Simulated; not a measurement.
Rock-salt SrSe was calculated with PBE0 (plane waves, PAW).

Settings: plane-wave cutoff 460 eV, 8×8×8 k mesh, Fermi–Dirac smearing 0.01 eV, scalar-relativistic PAW data made under PBE.

Equation-of-state points:

| V (Å³/atom) | E − E_lowest (meV/atom) | P (GPa) |
|---|---|---|
| 29.274 | 11.09 | 2.491 |
| 30.045 | 2.39 | 1.151 |
| 30.559 | 0.00 | 0.349 |
| 31.585 | 2.38 | -1.052 |
| 32.356 | 9.65 | -1.955 |

**Question.** Estimate the bulk modulus from the pressures at 30.559 and 31.585 Å³/atom, and compare it with a fit to all energies.

**Answer.** B = −V dP/dV. Between V = 30.559 and 31.585 Å³/atom, dP/dV = (-1.052 − (0.349))/(31.585 − 30.559) = -1.37 GPa per Å³/atom; at the midpoint 31.072 Å³/atom this gives B ≈ 42.4 GPa. The third-order Birch–Murnaghan fit gives V0 = 30.799 Å³/atom, B0 = 44.0 GPa, B′ = 4.3, which lies 4 % above that estimate.

Measured, for comparison: equilibrium volume per atom 30.28 Å³/atom (room temperature, not corrected to a static lattice; as tabulated in Lucero et al. (2012), arXiv:1111.4515). Computed (rounded) less measured: equilibrium volume per atom +1.7 %.

Computed values are for the static lattice.

The result took around 24 core-minutes (rough).
